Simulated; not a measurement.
With DFT-r²SCAN with PAW potentials, RbCl in the rock salt structure (Fm-3m) relaxes to a = 6.614 Å. Rb has 6 nearest neighbours from 3.31 Å (octahedral); Cl has 6 nearest neighbours from 3.31 Å (octahedral). Against the elements it lies at -2.17 eV/atom, with no fitted shifts.

The Kohn–Sham gap is 5.55 eV (direct). The valence maximum lies at Γ and the conduction minimum at Γ. HSE06 on the same cell gives 6.25 eV. Gap from r²SCAN with spin–orbit coupling: 5.51 eV. Electrons at the band edge weigh 0.43 mₑ (isotropic).

An equation-of-state fit gives a bulk modulus of 16.7 GPa. The relaxed-ion elastic constants in GPa are C11 = 40.2, C12 = 5.0, C44 = 4.8. The elastic constants imply a Debye temperature near 174 K. Perturbation theory gives ε∞ = 2.24. Letting the ions move raises it to ε0 = 4.83. Born charges are Rb +1.15, Cl -1.15 e. The phonon dispersion is stable (no imaginary branch). Without the LO–TO term the highest mode at Γ lies at 117 cm^-1. Bader charges are Rb +0.86, Cl -0.86 e.

Measured, for comparison: gap (eV) 8.50 [temperature not stated; as given in arXiv:cond-mat/9809176] against 5.55 (5.51 with spin–orbit coupling); HSE06 6.25; a (Å) 6.532 [0 K or low temperature; as given in Klaus Doll, Hermann Stoll, Physical review. B, Condensed matter (1998), arXiv:cond-mat/9801031] against 6.614; B₀ (GPa) 18.7 [0 K or low temperature; 4 K; as given in Klaus Doll, Hermann Stoll, Physical review. B, Condensed matter (1998), arXiv:cond-mat/9801031] against 16.7. The calculation is for a static lattice.

Symmetry was held in the r²SCAN relaxation. The references are the lowest solids computed at this level, not always the standard phases (solids in place of the gases). Scalar-relativistic: spin–orbit coupling is off unless named, which matters more the heavier the elements.

Potentials: the later of the program's two PAW sets.
